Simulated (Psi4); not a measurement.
# revM06-L/3-21G (density fitting) run of C2H2F2 (vinylidene fluoride)

Wanted: a geometry optimisation of C2H2F2 (vinylidene fluoride). 

The calculation is run with Psi4 1.11.

## Step 1: The molecule

The species is C2H2F2 (6 atoms), meant as a singlet with charge 0. SMILES: `C=C(F)F`. All atoms were displaced at random from a relaxed shape. The run starts from this shape.

Bond lengths: C1–C2 1.536 Å, C2–F3 1.301 Å, C2–F4 1.314 Å, C1–H6 0.938 Å. Angles: C1–C2–F3 121.6°, C1–C2–F4 120.5°, F3–C2–F4 112.8°, C2–C1–H6 113.9°. A long bond or contact: C1–H5 1.297 Å.

## Step 2: A geometry optimisation at revM06-L/3-21G (density fitting)

Contents of input.dat:

```
memory 1.6 GB

molecule {
  0 1
  C     -0.31754580     1.25846689    -1.00260742
  C     -0.18194094    -0.92577116     0.90555487
  F     -1.00700671    -0.67864034     3.20902141
  F      1.56521858    -2.67714288     0.69240132
  H      1.06666725     0.64219508    -2.92843299
  H     -1.62189335     2.41573139    -0.67969102
  units bohr
}

set basis 3-21G
set reference rks
set geom_maxiter 60

energy_value, wavefunction = optimize('revm06-l', return_wfn=True)
print_variables()
```

Launch:

```sh
psi4 -n 1 input.dat output.dat
```

**Question.** What will come out? Wanted: total energy at the end; dipole moment; HOMO energy; LUMO energy; HOMO–LUMO gap.

Answer, from the run:

Level: revM06-L/3-21G (density fitting).

| quantity | value |
| --- | --- |
| total energy at the end | -275.42590 Eh |
| dipole moment | 1.16 D |
| HOMO energy | -6.67 eV |
| LUMO energy | 0.46 eV |
| HOMO–LUMO gap | 7.13 eV |

At the final geometry: Bond lengths: C1–C2 1.313 Å, C2–F3 1.346 Å, C2–F4 1.346 Å, C1–H5 1.078 Å, C1–H6 1.078 Å. Angles: C1–C2–F3 125.4°, C1–C2–F4 125.4°, F3–C2–F4 109.2°, C2–C1–H5 120.0°, C2–C1–H6 120.0°, H5–C1–H6 120.0°. The optimisation took 14 steps and changed the energy by -2.493 eV. Experiment gives 1.38 D for the dipole moment (NIST CCCBDB), so the computed value is 0.22 D (16 %) too low.

**Sources of the measured values.**

NIST CCCBDB quotes, for the gas: dipole moment 1.38 D.

Time and hardware: the Psi4 run behind this (6 atoms in its input) took 73 s of wall time on one thread of Intel Xeon Platinum 8259CL (Skylake/Cascade Lake). The host was shared with other jobs.
